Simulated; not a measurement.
## Computed properties of LiBr

LiBr:
```xyz
2
Lattice="0.0000 2.7368 2.7368 2.7368 0.0000 2.7368 2.7368 2.7368 0.0000" Properties=species:S:1:pos:R:3 pbc="T T T"
Li     0.0000     0.0000     0.0000
Br     2.7368     2.7368     2.7368
```

Space group Fm-3m (No. 225), rock salt; conventional cell a = b = c = 5.4736 Å, α = β = γ = 90.00°.

Method: plane-wave PAW HSE06. The cell and atoms are relaxed at this level. Other levels are named where they apply.

Cell and energy:

```
Item                  Value
---------------  ----------
Volume per atom    20.50 Å³
Density          3.52 g/cm³
```

Electronic structure:

```
Quantity                                                                               Value
----------------------------  --------------------------------------------------------------
Band gap                                               6.22 eV (smallest direct gap 6.23 eV)
Valence-band maximum                                 on the K–Γ line, 81 % of the way from K
Conduction-band minimum                                                                 at Γ
Gap with spin–orbit coupling  6.04 eV (at the special points and the edges found without it)
```

Mechanics:

```
Item                                   Value
----------------------------------  --------
Bulk modulus (Birch–Murnaghan fit)  27.0 GPa
Pressure derivative B′                   4.4
```

Charges:

```
Property                      Value
-------------  --------------------
Bader charges  Li +0.91, Br -0.91 e
```

Measured values beside these (the calculation is for a static lattice, so differences also hold thermal and zero-point effects unless the basis says static lattice):

```tsv
quantity	measured	HSE06	basis and source
gap (eV)	7.60	6.22 (6.04 with spin–orbit coupling)	temperature not stated; as given in arXiv:2211.14644
a (Å)	5.459	5.474	0 K or low temperature; as given in Klaus Doll, Hermann Stoll, Physical review. B, Condensed matter (1998), arXiv:cond-mat/9801031
B₀ (GPa)	26.3	27.0	0 K or low temperature; 4 K; as given in Klaus Doll, Hermann Stoll, Physical review. B, Condensed matter (1998), arXiv:cond-mat/9801031
```

Symmetry was held in the HSE06 relaxation. The hybrid was solved on a coarse mesh, the path and, where they were found, the r²SCAN edge points; its band edges are the extreme levels among these. Scalar-relativistic: spin–orbit coupling is off unless named, which matters more the heavier the elements.

Potentials: the later of the program's two PAW sets.
